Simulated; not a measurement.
# BS (doublet): one geometry, many settings at distance B1–S2 = 1.608 Å

Aim: run BS (doublet) at one geometry under a spread of methods and options, and see what each costs and gives.

The runs use an electronic-structure code, Gaussian basis; the settings change from run to run.

25 further runs of the same task are left out: 2 for a known fault of the program, 14 that didn't finish, 9 set aside as unsound or not needed.

## 1. The geometry

The geometry derives from a PBE0/def2-TZVP stationary point (not a proven minimum). One bond is set to the value named and the two fragments are kept rigid.

2 atoms, charge 0, spin multiplicity 2.

Atoms are counted from 1 here; the program's logs count them from 0.

Bond lengths: B1–S2 1.608 Å.

## 2. CCSD on UHF/cc-pVTZ-DK

File in.yaml:

```yaml
crystal:
  periodic: [false, false, false]
  atoms:
    - {symbol: B, position_ang: [0.000000, 0.000000, 0.000000]}
    - {symbol: S, position_ang: [0.000000, 0.000000, 1.607700]}
basis:
  gaussian: {orbitals: cc-pVTZ-DK}
magnetization: {spin_polarized: true, initial_magnetization: 1}
correlation: {method: ccsd, electrons: valence, diis_vectors: 12}
```

Started as:

```console
$ dft run in.yaml --threads 1 --pin off --events-out ev --progress --plain --max-ram 2393MiB
```

Output, shortened:

```text
Functional definition: HF
  name "HF"
  cite "Fock, Z. Phys. 61, 126 (1930) doi:10.1007/BF01340294"
  parent pbe
[...]
378 factors; integrals over basis functions are off by at most 1.3e-3 eV
[...]
mean field -11517.94631365 eV, -423.2767198823 hartree, gradient 1.7e-6 eV, S^2 0.849990; 1 other end points of the search recorded, 0 dependent functions left out
determinant -11517.94631365 eV, -423.2767198823 hartree, with singles and doubles -11524.72680101 eV, -423.5258981966 hartree
determinant -11515.69121001 eV, -423.1938463519 hartree, with singles and doubles -11522.39455388 eV, -423.4401896957 hartree
6 core orbitals not correlated: weight in the atoms' cores, before any rotation towards them, 1.000 or more for the frozen orbitals, at most 0.000 for the correlated occupied ones
reference -11517.94631365 eV, -423.2767198823 hartree; 5, 4 occupied and 53, 54 virtual orbitals, 378 factors
second order -6.21589328 eV of doubles, -0.00000000 eV of singles
cycle   1  -6.73333402 eV  change   -3.2e-1 eV  update   2.2e-2
[...]
cycle  12  -6.76595625 eV  change   -2.6e-7 eV  update   1.8e-6
Total energy: -11524.71226990 eV, -423.5253641884 hartree
Relativity: scalar
```

Wall time 1.8 s (1 thread of Arm Neoverse V2, shared host).

From the report: ⟨S²⟩ of the determinant 0.850 (pure doublet: 0.75); correlation -6.7660 eV; T1 0.034; largest double amplitude 0.07.

## 3. BCCD(T) on ROHF/6-31G

File in.yaml:

```yaml
crystal:
  periodic: [false, false, false]
  atoms:
    - {symbol: B, position_ang: [0.000000, 0.000000, 0.000000]}
    - {symbol: S, position_ang: [0.000000, 0.000000, 1.607700]}
basis:
  gaussian: {orbitals: 6-31G}
magnetization: {spin_polarized: false, initial_magnetization: 1}
hamiltonian: {pseudopotentials: {relativity: scalar}}
correlation: {method: bccd_t, electrons: all}
accuracy: high
output: {forces: true}
```

Launched as before.

Output, shortened:

```text
Functional definition: HF
  name "HF"
  cite "Fock, Z. Phys. 61, 126 (1930) doi:10.1007/BF01340294"
  parent pbe
[...]
450 factors; integrals over basis functions are off by at most 3.9e-9 eV
[...]
mean field -11512.41973063 eV, -423.0736217023 hartree, gradient 1.4e-8 eV, S^2 0.750000; 3 other end points of the search recorded, 0 dependent functions left out
[...]
determinant -11512.41973063 eV, -423.0736217023 hartree, with singles and doubles -11515.61406279 eV, -423.1910112440 hartree
determinant -11509.93504294 eV, -422.9823111139 hartree, with singles and doubles -11512.66814944 eV, -423.0827509253 hartree
reference -11512.41973063 eV, -423.0736217023 hartree; 11, 10 occupied and 11, 12 virtual orbitals, 450 factors
second order -2.81640076 eV of doubles, -0.03046435 eV of singles
cycle   1  -3.15932790 eV  change    3.5e-2 eV  update   3.8e-2
[...]
cycle  23  -3.15138082 eV  change    1.9e-9 eV  update   1.2e-9
perturbative correction -0.21085831 eV, -0.0077488999 hartree
[...]
Total energy: -11515.78196976 eV, -423.1971817114 hartree
Relativity: scalar
Atom 0 at     0.000000     0.000000     0.000000 Å, force     0.000000     0.000000    -2.807286 eV/Å
Atom 1 at     0.000000     0.000000     1.607700 Å, force    -0.000000    -0.000000     2.807286 eV/Å
Dipole moment:    -0.000000    -0.000000    -0.195044 e Å
```

Wall time 3.1 s (1 thread of Arm Neoverse V2, shared host).

From the report: correlation -3.3622 eV; largest double amplitude 0.09.

## 4. BCCD/def2-mTZVP

File in.yaml:

```yaml
crystal:
  periodic: [false, false, false]
  atoms:
    - {symbol: B, position_ang: [0.000000, 0.000000, 0.000000]}
    - {symbol: S, position_ang: [0.000000, 0.000000, 1.607700]}
basis:
  gaussian: {orbitals: def2-mTZVP}
magnetization: {spin_polarized: true, initial_magnetization: 1}
hamiltonian: {xc: {name: B3LYP}}
correlation: {method: bccd, electrons: valence}
scf: {lower_state_search: full}
output: {forces: true}
```

Launched as before.

Output, shortened:

```text
Functional definition: B3LYP
  name "B3LYP"
  cite "Stephens, Devlin, Chabalowski & Frisch, J. Phys. Chem. 98, 11623 (1994) doi:10.1021/j100096a001"
  cite "Becke, Phys. Rev. A 38, 3098 (1988) doi:10.1103/PhysRevA.38.3098"
  cite "Lee, Yang & Parr, Phys. Rev. B 37, 785 (1988) doi:10.1103/PhysRevB.37.785"
  cite "Vosko, Wilk & Nusair, Can. J. Phys. 58, 1200 (1980) doi:10.1139/p80-159"
[...]
367 factors; integrals over basis functions are off by at most 1.3e-3 eV
[...]
mean field -11510.44288446 eV, -423.0009739454 hartree, gradient 7.1e-6 eV, S^2 0.761726; 2 other end points of the search recorded, 0 dependent functions left out
6 core orbitals not correlated: weight in the atoms' cores, before any rotation towards them, 1.000 or more for the frozen orbitals, at most 0.000 for the correlated occupied ones
reference -11487.55210978 eV, -422.1597534920 hartree; 5, 4 occupied and 30, 31 virtual orbitals, 367 factors
second order -5.44868572 eV of doubles, -0.23115037 eV of singles
cycle   1  -5.49183818 eV  change    1.7e-1 eV  update   1.1e-1
[...]
cycle  15  -5.77989721 eV  change    2.4e-6 eV  update   1.4e-6
[...]
Total energy: -11493.33200699 eV, -422.3721607967 hartree
Atom 0 at     0.000000     0.000000     0.000000 Å, force     0.000000    -0.000000    -0.066619 eV/Å
Atom 1 at     0.000000     0.000000     1.607700 Å, force     0.000000     0.000000     0.066619 eV/Å
Dipole moment:    -0.000000     0.000000    -0.160627 e Å
```

Run time: 3.7 s. Hardware: 1 thread of Arm Neoverse V2, shared host.

From the report: ⟨S²⟩ of the determinant 0.762 (pure doublet: 0.75); correlation -5.7799 eV; largest double amplitude 0.07.

## 5. CCSDT on UHF/6-31++G**

File in.yaml:

```yaml
crystal:
  periodic: [false, false, false]
  atoms:
    - {symbol: B, position_ang: [0.000000, 0.000000, 0.000000]}
    - {symbol: S, position_ang: [0.000000, 0.000000, 1.607700]}
basis:
  gaussian: {orbitals: "6-31++G**"}
magnetization: {spin_polarized: true, initial_magnetization: 1}
correlation: {method: ccsdt, electrons: valence}
```

Same command.

Output, shortened:

```text
Functional definition: HF
  name "HF"
  cite "Fock, Z. Phys. 61, 126 (1930) doi:10.1007/BF01340294"
  parent pbe
[...]
638 factors; integrals over basis functions are off by at most 9.6e-8 eV
[...]
mean field -11487.26614895 eV, -422.1492446254 hartree, gradient 2.0e-6 eV, S^2 0.852232; 1 other end points of the search recorded, 0 dependent functions left out
determinant -11487.26614895 eV, -422.1492446254 hartree, with singles and doubles -11492.55668514 eV, -422.3436682441 hartree
determinant -11484.95525405 eV, -422.0643208040 hartree, with singles and doubles -11490.15800648 eV, -422.2555184295 hartree
6 core orbitals not correlated: weight in the atoms' cores, before any rotation towards them, 1.000 or more for the frozen orbitals, at most 0.000 for the correlated occupied ones
reference -11487.26614895 eV, -422.1492446254 hartree; 5, 4 occupied and 31, 32 virtual orbitals, 638 factors
second order -4.76602516 eV of doubles, -0.00000000 eV of singles
cycle   1  -4.99344683 eV  change   -2.3e-1 eV  update   1.0e-1
[...]
cycle  20  -5.63141867 eV  change    3.4e-7 eV  update   2.3e-7
Total energy: -11492.89756762 eV, -422.3561954444 hartree
```

Run time: 6 s. Hardware: 1 thread of Arm Neoverse V2, shared host.

From the report: ⟨S²⟩ of the determinant 0.852 (pure doublet: 0.75); correlation -5.6314 eV; T1 0.039; largest double amplitude 0.06.

## 6. All runs side by side

```
                                 level  correlated  functions  energy (eV)   time
                CCSD on UHF/cc-pVTZ-DK     valence         64  -11524.7123  1.8 s
BCCD(T) on ROHF/6-31G (relativity set)         all         22  -11515.7820  3.1 s
   BCCD/def2-mTZVP (on B3LYP orbitals)     valence         41  -11493.3320  3.7 s
                CCSDT on UHF/6-31++G**     valence         42  -11492.8976    6 s
```

## 7. Summary of results

```
quantity                          value
    runs                              4
quickest  CCSD on UHF/cc-pVTZ-DK, 1.8 s
 slowest    CCSDT on UHF/6-31++G**, 6 s
```

In words: Total energies in different bases, with other cores or another treatment of relativity can't be set against each other. CCSDT on UHF/6-31++G** took 3 times as long as CCSD on UHF/cc-pVTZ-DK; the jobs differ in more than the method.
